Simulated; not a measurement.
# SiOF (sextet): one geometry, many settings

What do other methods and options give for SiOF (sextet) at this geometry, and how long do they take?

Computed with an electronic-structure code, Gaussian basis. Level: the settings change from run to run.

32 further runs of the same task are left out: 12 for a known fault of the program, 7 that didn't finish, 13 set aside as unsound or not needed.

## 1. What is computed

The geometry is a PBE0/def2-TZVP stationary point (not a proven minimum) of the parent state, kept for this charge and spin.

3 atoms, charge 0, spin multiplicity 6.

Atoms are counted from 1 here; the program's logs count them from 0.

Bond lengths: F1–Si3 1.602 Å, O2–Si3 1.725 Å. Angles: F1–Si3–O2 115.7°.

## 2. BCCD on ROHF/cc-pVDZ

The input, in.yaml:

```yaml
crystal:
  periodic: [false, false, false]
  atoms:
    - {symbol: F, position_ang: [0.000000, 0.390347, 1.310206]}
    - {symbol: O, position_ang: [0.000000, 0.397529, -1.506653]}
    - {symbol: Si, position_ang: [0.000000, -0.490510, -0.027996]}
basis:
  gaussian: {orbitals: cc-pVDZ}
magnetization: {spin_polarized: false, initial_magnetization: 5}
correlation: {method: bccd, electrons: outside_noble_gas}
scf: {lower_state_search: off}
output: {forces: true}
```

On the command line:

```bash
$ dft run in.yaml --threads 1 --pin off --events-out ev --progress --plain --max-ram 2393MiB
```

Log:

```text
Functional definition: HF
  name "HF"
  cite "Fock, Z. Phys. 61, 126 (1930) doi:10.1007/BF01340294"
  parent pbe
  exchange = exact_x
  correlation = 0
these checks for a lower state are left out or cut short: starts, cluster_reference, orbital_swaps, neighbouring_geometries, increment
443 factors; integrals over basis functions are off by at most 5.9e-4 eV
mean field evaluation 1: about -12591.2390 eV, gradient 3.4e1 eV
mean field evaluation 2: about -12591.3475 eV, gradient 3.4e1 eV
mean field evaluation 4: about -12594.6296 eV, gradient 2.2e1 eV
mean field evaluation 8: about -12595.9744 eV, gradient 8.3e-1 eV
mean field evaluation 16: about -12596.0106 eV, gradient 4.5e-5 eV
mean field -12596.01056320 eV, -462.8948503148 hartree, gradient 3.7e-6 eV, S^2 8.750000; 0 other end points of the search recorded, 0 dependent functions left out
7 core orbitals not correlated: weight in the atoms' cores, before any rotation towards them, 1.000 or more for the frozen orbitals, at most 0.000 for the correlated occupied ones
reference -12596.01056320 eV, -462.8948503148 hartree; 11, 6 occupied and 28, 33 virtual orbitals, 443 factors
second order -9.19495239 eV of doubles, -0.15005979 eV of singles
cycle   1  -9.66582153 eV  change   -3.2e-1 eV  update   7.8e-2
cycle   2  -9.88635125 eV  change   -2.2e-1 eV  update   2.8e-2
cycle   3  -9.96455029 eV  change   -7.8e-2 eV  update   2.3e-2
cycle   4  -9.95689530 eV  change    7.7e-3 eV  update   9.9e-3
cycle   5  -9.94960930 eV  change    7.3e-3 eV  update   6.5e-3
cycle   6  -9.95038590 eV  change   -7.8e-4 eV  update   3.6e-3
cycle   7  -9.95088324 eV  change   -5.0e-4 eV  update   2.8e-3
cycle   8  -9.94985718 eV  change    1.0e-3 eV  update   1.4e-3
cycle   9  -9.94963322 eV  change    2.2e-4 eV  update   9.5e-4
cycle  10  -9.94948492 eV  change    1.5e-4 eV  update   7.4e-4
cycle  11  -9.94954712 eV  change   -6.2e-5 eV  update   5.3e-4
cycle  12  -9.94987218 eV  change   -3.3e-4 eV  update   2.9e-4
cycle  13  -9.94986510 eV  change    7.1e-6 eV  update   1.7e-4
cycle  14  -9.94995612 eV  change   -9.1e-5 eV  update   8.3e-5
cycle  15  -9.94992113 eV  change    3.5e-5 eV  update   4.7e-5
cycle  16  -9.94991954 eV  change    1.6e-6 eV  update   2.9e-5
cycle  17  -9.94992342 eV  change   -3.9e-6 eV  update   2.1e-5
cycle  18  -9.94992015 eV  change    3.3e-6 eV  update   1.7e-5
cycle  19  -9.94992246 eV  change   -2.3e-6 eV  update   1.3e-5
cycle  20  -9.94992100 eV  change    1.5e-6 eV  update   9.5e-6
cycle  21  -9.94991763 eV  change    3.4e-6 eV  update   6.5e-6
cycle  22  -9.94991946 eV  change   -1.8e-6 eV  update   3.9e-6
cycle  23  -9.94991984 eV  change   -3.8e-7 eV  update   2.4e-6
cycle  24  -9.94991993 eV  change   -8.9e-8 eV  update   1.4e-6
cycle  25  -9.94992017 eV  change   -2.4e-7 eV  update   9.0e-7
cycle  26  -9.94992008 eV  change    8.9e-8 eV  update   4.4e-7
the calculation of the forces begins
Total energy: -12605.96048327 eV, -463.2605031334 hartree
Atom 0 at     0.000000     0.390347     1.310206 Å, force     0.000000     0.646673     3.824696 eV/Å
Atom 1 at     0.000000     0.397529    -1.506653 Å, force    -0.000000     4.073663    -9.602265 eV/Å
Atom 2 at     0.000000    -0.490510    -0.027996 Å, force    -0.000000    -4.720335     5.777569 eV/Å
Dipole moment:     0.000000    -0.103062    -0.789969 e Å
Checks for a lower state left out: starts, cluster_reference, orbital_swaps, neighbouring_geometries, increment
```

Run time: 7 s. Hardware: 1 thread of Arm Neoverse V1, shared host.

From the report: correlation -9.9499 eV; largest double amplitude 0.04.

## 3. NEVPT2(15,10)/6-31G

The input, in.yaml:

```yaml
crystal:
  periodic: [false, false, false]
  atoms:
    - {symbol: F, position_ang: [0.000000, 0.390347, 1.310206]}
    - {symbol: O, position_ang: [0.000000, 0.397529, -1.506653]}
    - {symbol: Si, position_ang: [0.000000, -0.490510, -0.027996]}
basis:
  gaussian: {orbitals: 6-31G}
magnetization: {spin_polarized: false, initial_magnetization: 5}
correlation: {method: sc_nevpt2, electrons: outside_noble_gas, active_space: {window: {electrons: 15, orbitals: 10}, states: [{multiplicity: 6, weights: [0.5, 0.5, 0.5, 0.5]}], root: 2}}
```

The command is unchanged.

Log:

```text
Functional definition: HF
  name "HF"
  cite "Fock, Z. Phys. 61, 126 (1930) doi:10.1007/BF01340294"
  parent pbe
  exchange = exact_x
  correlation = 0
566 factors; integrals over basis functions are off by at most 3.4e-8 eV
mean field evaluation 1: about -12588.1926 eV, gradient 3.3e1 eV
mean field evaluation 2: about -12588.6424 eV, gradient 3.3e1 eV
mean field evaluation 4: about -12591.8444 eV, gradient 2.1e1 eV
mean field evaluation 8: about -12593.1868 eV, gradient 1.0e0 eV
mean field evaluation 16: about -12593.2467 eV, gradient 3.3e-5 eV
mean field evaluation 32: about -12590.6004 eV, gradient 2.4e-2 eV
mean field evaluation 64: about -12590.6386 eV, gradient 1.5e-4 eV
mean field evaluation 96: about -12590.6383 eV, gradient 5.4e-3 eV
mean field evaluation 128: about -12593.1163 eV, gradient 2.0e0 eV
mean field evaluation 160: about -12591.5164 eV, gradient 1.4e0 eV
mean field -12593.24672644 eV, -462.7932811874 hartree, gradient 3.2e-6 eV, S^2 8.750000; 10 other end points of the search recorded, 0 dependent functions left out
reference -12593.24672644 eV, -462.7932811874 hartree; 18, 13 occupied and 13, 18 virtual orbitals, 566 factors
state -12592.83422413 eV, -462.7781220070 hartree
state -12591.20054508 eV, -462.7180854094 hartree
state -12591.16269185 eV, -462.7166943288 hartree
state -12588.56309975 eV, -462.6211610813 hartree
state -12592.83422413 eV, -462.7781220070 hartree; corrected -12598.06358324 eV, -462.9702974098 hartree
state -12591.20054508 eV, -462.7180854094 hartree; corrected -12596.34452296 eV, -462.9071231099 hartree
state -12591.16269185 eV, -462.7166943288 hartree; corrected -12596.31139750 eV, -462.9059057717 hartree
state -12588.56309975 eV, -462.6211610813 hartree; corrected -12594.83930672 eV, -462.8518074332 hartree
state -12590.74159361 eV, -462.7012192538 hartree
state -12590.58260560 eV, -462.6953765524 hartree
state -12590.57386434 eV, -462.6950553169 hartree
state -12590.55365013 eV, -462.6943124584 hartree
state -12590.74159361 eV, -462.7012192538 hartree; corrected -12595.52437708 eV, -462.8769833048 hartree
state -12590.58260560 eV, -462.6953765524 hartree; corrected -12595.05310968 eV, -462.8596645471 hartree
state -12590.57386434 eV, -462.6950553169 hartree; corrected -12595.06714860 eV, -462.8601804678 hartree
state -12590.55365013 eV, -462.6943124584 hartree; corrected -12595.08122651 eV, -462.8606978217 hartree
state -12592.83422413 eV, -462.7781220070 hartree; corrected -12598.06358324 eV, -462.9702974098 hartree
state -12591.20054508 eV, -462.7180854094 hartree; corrected -12596.34452296 eV, -462.9071231099 hartree
state -12591.16269185 eV, -462.7166943288 hartree; corrected -12596.31139750 eV, -462.9059057717 hartree
state -12588.56309975 eV, -462.6211610813 hartree; corrected -12594.83930672 eV, -462.8518074332 hartree
Total energy: -12596.31139750 eV, -462.9059057717 hartree
```

Wall time 8 s (1 thread of Arm Neoverse V1, shared host).

From the report: 126 determinants; active occupations (of the averaged states) 2.00, 1.99, 1.99, 1.75, 1.49, 1.45, 1.25, 1.05, 1.01, 1.00.

## 4. BCCD(T)/cc-pVDZ

The input, in.yaml:

```yaml
crystal:
  periodic: [false, false, false]
  atoms:
    - {symbol: F, position_ang: [0.000000, 0.390347, 1.310206]}
    - {symbol: O, position_ang: [0.000000, 0.397529, -1.506653]}
    - {symbol: Si, position_ang: [0.000000, -0.490510, -0.027996]}
basis:
  gaussian: {orbitals: cc-pVDZ}
magnetization: {spin_polarized: false, initial_magnetization: 5}
hamiltonian: {xc: {name: PBE0}, pseudopotentials: {relativity: none}}
correlation: {method: bccd_t, electrons: outside_noble_gas}
scf: {lower_state_search: full}
```

The command is unchanged.

Log:

```text
Functional definition: PBE0
  name "PBE0"
  cite "Adamo & Barone, J. Chem. Phys. 110, 6158 (1999) doi:10.1063/1.478522"
  cite "Perdew, Burke & Ernzerhof, Phys. Rev. Lett. 77, 3865 (1996) doi:10.1103/PhysRevLett.77.3865"
  parent pbe
  parameter a = 0.25
  parameter kappa = 0.804
  parameter beta = 0.06672455060314922
  exchange = (1 - a)*pbe_x(kappa = kappa, mu = beta*pi^2/3) + a*exact_x
  correlation = pbe_c(beta = beta)
443 factors; integrals over basis functions are off by at most 5.9e-4 eV
mean field evaluation 1: about -12618.5567 eV, gradient 3.1e1 eV
mean field evaluation 2: about -12618.6927 eV, gradient 3.1e1 eV
mean field evaluation 4: about -12620.3615 eV, gradient 1.7e1 eV
mean field evaluation 8: about -12620.7481 eV, gradient 8.5e0 eV
mean field evaluation 16: about -12621.2889 eV, gradient 1.9e0 eV
mean field evaluation 32: about -12621.1596 eV, gradient 1.4e0 eV
mean field evaluation 64: about -12607.2503 eV, gradient 2.5e1 eV
mean field evaluation 96: about -12583.5810 eV, gradient 1.1e2 eV
mean field evaluation 128: about -12548.3688 eV, gradient 1.5e2 eV
mean field evaluation 160: about -12546.6196 eV, gradient 1.5e2 eV
mean field evaluation 192: about -12620.8216 eV, gradient 1.1e1 eV
mean field evaluation 224: about -12621.3120 eV, gradient 2.4e-1 eV
mean field -12621.31315112 eV, -463.8247032702 hartree, gradient 3.3e-6 eV, S^2 8.750000; 8 other end points of the search recorded, 0 dependent functions left out
mean field evaluation 256: about -12585.6207 eV, gradient 3.7e1 eV
mean field evaluation 288: about -12595.9134 eV, gradient 8.6e0 eV
7 core orbitals not correlated: weight in the atoms' cores, before any rotation towards them, 1.000 or more for the frozen orbitals, at most 0.000 for the correlated occupied ones
reference -12595.18393426 eV, -462.8644722617 hartree; 11, 6 occupied and 28, 33 virtual orbitals, 443 factors
second order -10.00104565 eV of doubles, -0.71381650 eV of singles
cycle   1  -10.21684752 eV  change    4.8e-1 eV  update   1.4e-1
cycle   2  -10.60252560 eV  change   -3.9e-1 eV  update   1.0e-1
cycle   3  -10.69935634 eV  change   -9.7e-2 eV  update   1.3e-2
cycle   4  -10.71905058 eV  change   -2.0e-2 eV  update   1.0e-2
cycle   5  -10.72097374 eV  change   -1.9e-3 eV  update   7.1e-3
cycle   6  -10.72181271 eV  change   -8.4e-4 eV  update   5.0e-3
cycle   7  -10.72233923 eV  change   -5.3e-4 eV  update   2.5e-3
cycle   8  -10.72201957 eV  change    3.2e-4 eV  update   1.4e-3
cycle   9  -10.72269231 eV  change   -6.7e-4 eV  update   1.0e-3
cycle  10  -10.72243288 eV  change    2.6e-4 eV  update   8.4e-4
cycle  11  -10.72223583 eV  change    2.0e-4 eV  update   5.8e-4
cycle  12  -10.72248733 eV  change   -2.5e-4 eV  update   3.1e-4
cycle  13  -10.72233186 eV  change    1.6e-4 eV  update   1.5e-4
cycle  14  -10.72241257 eV  change   -8.1e-5 eV  update   8.1e-5
cycle  15  -10.72244513 eV  change   -3.3e-5 eV  update   5.2e-5
cycle  16  -10.72244294 eV  change    2.2e-6 eV  update   3.7e-5
cycle  17  -10.72244572 eV  change   -2.8e-6 eV  update   2.8e-5
cycle  18  -10.72244458 eV  change    1.1e-6 eV  update   2.0e-5
perturbative correction -0.20500827 eV, -0.0075339149 hartree
Total energy: -12606.11138711 eV, -463.2660487470 hartree
```

Run time: 10 s. Hardware: 1 thread of Arm Neoverse V1, shared host.

From the report: correlation -10.9275 eV; largest double amplitude 0.04.

## 5. BCCD on ROHF/cc-pVDZ

Edit in.yaml of step 4 so:

```diff
@@ -9,4 +9,3 @@
 magnetization: {spin_polarized: false, initial_magnetization: 5}
-hamiltonian: {xc: {name: PBE0}, pseudopotentials: {relativity: none}}
-correlation: {method: bccd_t, electrons: outside_noble_gas}
-scf: {lower_state_search: full}
+correlation: {method: bccd, electrons: outside_noble_gas}
+output: {forces: true}
```

Same command.

Log:

```text
Functional definition: HF
  name "HF"
  cite "Fock, Z. Phys. 61, 126 (1930) doi:10.1007/BF01340294"
  parent pbe
  exchange = exact_x
  correlation = 0
443 factors; integrals over basis functions are off by at most 5.9e-4 eV
mean field evaluation 1: about -12591.2390 eV, gradient 3.4e1 eV
mean field evaluation 2: about -12591.3475 eV, gradient 3.4e1 eV
mean field evaluation 4: about -12594.6296 eV, gradient 2.2e1 eV
mean field evaluation 8: about -12595.9744 eV, gradient 8.3e-1 eV
mean field evaluation 16: about -12596.0106 eV, gradient 4.5e-5 eV
mean field evaluation 32: about -12596.0099 eV, gradient 2.6e-1 eV
mean field evaluation 64: about -12584.3725 eV, gradient 5.4e1 eV
mean field evaluation 96: about -12592.9894 eV, gradient 2.4e-1 eV
mean field evaluation 128: about -12584.3836 eV, gradient 5.5e1 eV
mean field evaluation 160: about -12590.5305 eV, gradient 2.3e1 eV
mean field evaluation 192: about -12588.4259 eV, gradient 4.0e1 eV
mean field evaluation 224: about -12592.5178 eV, gradient 3.3e0 eV
mean field evaluation 256: about -12595.1361 eV, gradient 6.0e-1 eV
mean field evaluation 288: about -12594.1337 eV, gradient 1.6e-1 eV
mean field evaluation 320: about -12594.0378 eV, gradient 8.5e-4 eV
mean field evaluation 352: about -12593.2477 eV, gradient 6.0e-4 eV
mean field evaluation 384: about -12588.5589 eV, gradient 1.5e1 eV
mean field evaluation 416: about -12594.0370 eV, gradient 1.3e-1 eV
mean field evaluation 448: about -12594.1329 eV, gradient 1.0e-3 eV
mean field evaluation 480: about -12592.9246 eV, gradient 1.7e0 eV
mean field evaluation 512: about -12593.9653 eV, gradient 2.4e1 eV
mean field evaluation 544: about -12593.4718 eV, gradient 1.8e0 eV
mean field evaluation 576: about -12591.2413 eV, gradient 1.5e1 eV
mean field evaluation 608: about -12591.1825 eV, gradient 1.0e1 eV
mean field evaluation 640: about -12590.5912 eV, gradient 9.3e0 eV
mean field evaluation 672: about -12596.0105 eV, gradient 3.3e-2 eV
mean field evaluation 704: about -12592.7043 eV, gradient 3.1e0 eV
mean field evaluation 736: about -12592.9766 eV, gradient 3.0e0 eV
mean field evaluation 768: about -12590.6813 eV, gradient 2.1e1 eV
mean field evaluation 800: about -12591.4494 eV, gradient 1.2e1 eV
mean field evaluation 832: about -12583.9264 eV, gradient 3.1e1 eV
mean field evaluation 864: about -12592.3061 eV, gradient 4.0e0 eV
mean field evaluation 896: about -12593.0023 eV, gradient 2.5e-4 eV
mean field -12596.01056320 eV, -462.8948503148 hartree, gradient 3.7e-6 eV, S^2 8.750000; 18 other end points of the search recorded, 0 dependent functions left out
mean field evaluation 928: about -12591.2158 eV, gradient 5.2e0 eV
determinant -12596.01056320 eV, -462.8948503148 hartree, with singles and doubles -12605.98296497 eV, -463.2613293204 hartree
determinant -12595.11884379 eV, -462.8620802311 hartree, with singles and doubles -12605.15507510 eV, -463.2309049289 hartree
determinant -12594.13291432 eV, -462.8258479913 hartree, with singles and doubles -12604.09314712 eV, -463.1918797956 hartree
determinant -12594.03783899 eV, -462.8223540376 hartree, with singles and doubles -12604.01705354 eV, -463.1890834079 hartree
determinant -12593.24773519 eV, -462.7933182585 hartree, with singles and doubles -12603.32289115 eV, -463.1635734107 hartree
determinant -12593.14049089 eV, -462.7893771028 hartree, with singles and doubles -12603.22072772 eV, -463.1598189737 hartree
determinant -12593.13073389 eV, -462.7890185399 hartree, with singles and doubles -12603.08517485 eV, -463.1548374979 hartree
determinant -12593.12915845 eV, -462.7889606436 hartree, with singles and doubles -12603.09712745 eV, -463.1552767478 hartree
determinant -12593.12310906 eV, -462.7887383325 hartree, with singles and doubles -12603.03033341 eV, -463.1528221119 hartree
determinant -12593.12036661 eV, -462.7886375495 hartree, with singles and doubles -12603.07355107 eV, -463.1544103319 hartree
determinant -12593.00226211 eV, -462.7842972889 hartree, with singles and doubles -12604.18453133 eV, -463.1952381034 hartree
determinant -12592.98293861 eV, -462.7835871636 hartree, with singles and doubles -12602.96346827 eV, -463.1503648633 hartree
determinant -12592.72000100 eV, -462.7739243844 hartree, with singles and doubles -12604.07533668 eV, -463.1912252740 hartree
7 core orbitals not correlated: weight in the atoms' cores, before any rotation towards them, 1.000 or more for the frozen orbitals, at most 0.000 for the correlated occupied ones
reference -12596.01056320 eV, -462.8948503148 hartree; 11, 6 occupied and 28, 33 virtual orbitals, 443 factors
second order -9.19495239 eV of doubles, -0.15005979 eV of singles
cycle   1  -9.95052236 eV  change    2.2e-2 eV  update   1.3e-2
cycle   2  -9.95119140 eV  change   -6.7e-4 eV  update   4.8e-3
cycle   3  -9.95164536 eV  change   -4.5e-4 eV  update   2.8e-3
cycle   4  -9.94917322 eV  change    2.5e-3 eV  update   2.0e-3
cycle   5  -9.95009749 eV  change   -9.2e-4 eV  update   1.4e-3
cycle   6  -9.95003039 eV  change    6.7e-5 eV  update   8.4e-4
cycle   7  -9.94987541 eV  change    1.5e-4 eV  update   5.7e-4
cycle   8  -9.94974218 eV  change    1.3e-4 eV  update   4.3e-4
cycle   9  -9.94987640 eV  change   -1.3e-4 eV  update   3.0e-4
cycle  10  -9.94987004 eV  change    6.4e-6 eV  update   1.3e-4
cycle  11  -9.94991952 eV  change   -4.9e-5 eV  update   8.1e-5
cycle  12  -9.94992649 eV  change   -7.0e-6 eV  update   4.0e-5
cycle  13  -9.94992203 eV  change    4.5e-6 eV  update   2.7e-5
cycle  14  -9.94992270 eV  change   -6.7e-7 eV  update   2.1e-5
cycle  15  -9.94991604 eV  change    6.7e-6 eV  update   1.6e-5
cycle  16  -9.94992157 eV  change   -5.5e-6 eV  update   1.2e-5
cycle  17  -9.94991968 eV  change    1.9e-6 eV  update   8.0e-6
cycle  18  -9.94992161 eV  change   -1.9e-6 eV  update   4.8e-6
cycle  19  -9.94992017 eV  change    1.4e-6 eV  update   2.4e-6
cycle  20  -9.94992005 eV  change    1.3e-7 eV  update   1.7e-6
cycle  21  -9.94991986 eV  change    1.9e-7 eV  update   9.6e-7
cycle  22  -9.94991993 eV  change   -7.5e-8 eV  update   6.5e-7
cycle  23  -9.94991995 eV  change   -2.3e-8 eV  update   2.7e-7
the calculation of the forces begins
Total energy: -12605.96048315 eV, -463.2605031288 hartree
Atom 0 at     0.000000     0.390347     1.310206 Å, force     0.000000     0.646672     3.824695 eV/Å
Atom 1 at     0.000000     0.397529    -1.506653 Å, force    -0.000000     4.073663    -9.602266 eV/Å
Atom 2 at     0.000000    -0.490510    -0.027996 Å, force    -0.000000    -4.720335     5.777570 eV/Å
Dipole moment:    -0.000000    -0.103062    -0.789969 e Å
```

It took 18 s on 1 thread of Arm Neoverse V1, shared host.

From the report: correlation -9.9499 eV; largest double amplitude 0.04.

(Continued in part 2 of 2.)
